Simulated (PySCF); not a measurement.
HLi, triplet, at the geometry of the source list (a higher spin typed on purpose: for a closed-shell molecule this is an excited state); CAMB3LYP/3-21G (PySCF).

The PySCF input:
```python
from pyscf import gto, scf, dft

mol = gto.Mole()
mol.atom = '''
    Li    0.382700    0.116100   -0.559600
    H    -0.382700   -0.116100    0.559600
'''
mol.basis = '3-21g'
mol.charge = 0
mol.spin = 2
mol.verbose = 4
mol.build()

mf = dft.UKS(mol)
mf.xc = 'camb3lyp'
mf.kernel()
mf.analyze()
```

Write the output that PySCF gives for this input, abridged.


```
PySCF version 2.14.0

[INPUT] verbose = 4
[INPUT] num. atoms = 2
[INPUT] num. electrons = 4
[INPUT] charge = 0
[INPUT] spin (= nelec alpha-beta = 2S) = 2
[INPUT] symmetry False subgroup None
[INPUT] Mole.unit = angstrom
[INPUT] Symbol           X                Y                Z      unit          X                Y                Z       unit  Magmom
[INPUT]  1 Li     0.382700000000   0.116100000000  -0.559600000000 AA    0.723198187871   0.219397203062  -1.057490739307 Bohr   0.0
[INPUT]  2 H     -0.382700000000  -0.116100000000   0.559600000000 AA   -0.723198187871  -0.219397203062   1.057490739307 Bohr   0.0

nuclear repulsion = 1.15403825391246
number of shells = 7
number of NR pGTOs = 18
number of NR cGTOs = 11
basis = 3-21g
ecp = {}

******** <class 'pyscf.dft.uks.UKS'> ********
method = UKS
initial guess = minao
damping factor = 0
level_shift factor = 0
DIIS = <class 'pyscf.scf.diis.CDIIS'>
diis_start_cycle = 1
diis_space = 8
diis_damp = 0
SCF conv_tol = 1e-09
SCF conv_tol_grad = None
SCF max_cycles = 50
direct_scf = True
direct_scf_tol = 1e-13
number electrons alpha = 3  beta = 1
XC library pyscf.dft.libxc version 7.1.2
    S. Lehtola, C. Steigemann, M. J. T. Oliveira, and M. A. L. Marques,  SoftwareX 7, 1–5 (2018)
XC functionals = camb3lyp
    T. Yanai, D. P. Tew, and N. C. Handy,  Chem. Phys. Lett. 393, 51 (2004)
radial grids:
    Treutler-Ahlrichs [JCP 102, 346 (1995); DOI:10.1063/1.469408] (M4) radial grids

becke partition: Becke, JCP 88, 2547 (1988); DOI:10.1063/1.454033
pruning grids: <function nwchem_prune>
grids dens level: 3
symmetrized grids: False
atomic radii adjust function: <function treutler_atomic_radii_adjust>
small_rho_cutoff = 0
Set gradient conv threshold to 3.16228e-05
tot grids = 23536
init E= -7.82796300688399

cycle= 1 E= -7.8505623686552  delta_E= -0.0226  |g|= 0.0812  |ddm|= 0.79

cycle= 2 E= -7.86004681715389  delta_E= -0.00948  |g|= 0.0125  |ddm|= 0.212

cycle= 3 E= -7.86042241518694  delta_E= -0.000376  |g|= 0.00184  |ddm|= 0.0681

cycle= 4 E= -7.86043744999395  delta_E= -1.5e-05  |g|= 0.000267  |ddm|= 0.0186

cycle= 5 E= -7.86043777151156  delta_E= -3.22e-07  |g|= 2.15e-05  |ddm|= 0.00289

cycle= 6 E= -7.86043777355072  delta_E= -2.04e-09  |g|= 3.93e-06  |ddm|= 0.000173

cycle= 7 E= -7.86043777367523  delta_E= -1.25e-10  |g|= 7.1e-07  |ddm|= 4.62e-05

Extra cycle  E= -7.86043777367895  delta_E= -3.72e-12  |g|= 3.24e-07  |ddm|= 6.02e-06
converged SCF energy = -7.86043777367895  <S^2> = 2.000012  2S+1 = 3.000008
**** SCF Summaries ****
Total Energy =                          -7.860437773678951
Nuclear Repulsion Energy =               1.154038253912461
One-electron Energy =                  -12.182897039886891
Two-electron Energy =                    3.168421012295479
Two-electron Coulomb Energy =            5.325795897448590
DFT Exchange-Correlation Energy =       -2.157374885153111
**** MO energy ****
                             alpha | beta                alpha | beta
MO #1   energy= -2.10241871694466  | -2.09153354883133  occ= 1 | 1
MO #2   energy= -0.526039315597644 | -0.170204253461657 occ= 1 | 0
MO #3   energy= -0.145923656480197 | 0.000390117266690249 occ= 1 | 0
MO #4   energy= -0.00510923852472693 | 0.00354440160338143 occ= 0 | 0
MO #5   energy= -0.00510921554245576 | 0.00439104889018958 occ= 0 | 0
MO #6   energy= 0.0359514312075468 | 0.0451187233176082 occ= 0 | 0
MO #7   energy= 0.129750212355099  | 0.126712000520881  occ= 0 | 0
MO #8   energy= 0.129750310404731  | 0.126783907755334  occ= 0 | 0
MO #9   energy= 0.139301256306897  | 0.15879486079398   occ= 0 | 0
MO #10  energy= 0.241403651210994  | 0.279436183327623  occ= 0 | 0
MO #11  energy= 0.982953090894662  | 1.17330847491272   occ= 0 | 0

To work with the spin densities directly, `use mulliken_meta_spin()` only printing them here.

 ** Mulliken spin pop alpha/beta on meta-lowdin orthogonal AOs **
 ** Mulliken Spin Density (per AO)  **
spin_pop of  0 Li 1s        0.00085
spin_pop of  0 Li 2s        0.91622
spin_pop of  0 Li 3s        0.00009
spin_pop of  0 Li 2px       0.02693
spin_pop of  0 Li 2py       0.00248
spin_pop of  0 Li 2pz       0.05758
spin_pop of  0 Li 3px       0.00060
spin_pop of  0 Li 3py       0.00006
spin_pop of  0 Li 3pz       0.00128
spin_pop of  1 H 1s        0.97920
spin_pop of  1 H 2s        0.01472
 ** Mulliken Spin Density (per atom)  **
spin density of  0 Li =      1.00609
spin density of  1 H =      0.99391
 ** Mulliken pop alpha/beta on meta-lowdin orthogonal AOs **
 ** Mulliken pop       alpha | beta **
pop of  0 Li 1s        0.99987 | 0.99901
pop of  0 Li 2s        0.91681 | 0.00058
pop of  0 Li 3s        0.00023 | 0.00014
pop of  0 Li 2px       0.02693 | 0.00000
pop of  0 Li 2py       0.00248 | 0.00000
pop of  0 Li 2pz       0.05758 | 0.00001
pop of  0 Li 3px       0.00061 | 0.00001
pop of  0 Li 3py       0.00006 | 0.00000
pop of  0 Li 3pz       0.00130 | 0.00001
pop of  1 H 1s        0.97943 | 0.00023
pop of  1 H 2s        0.01472 | 0.00000
In total             3.00000 | 1.00000
 ** Mulliken atomic charges   ( Nelec_alpha | Nelec_beta ) **
charge of  0Li =     -0.00562  (     2.00585      0.99977 )
charge of  1H =      0.00562  (     0.99415      0.00023 )
Dipole moment(X, Y, Z, Debye): -2.49177, -0.75593,  3.64357
```
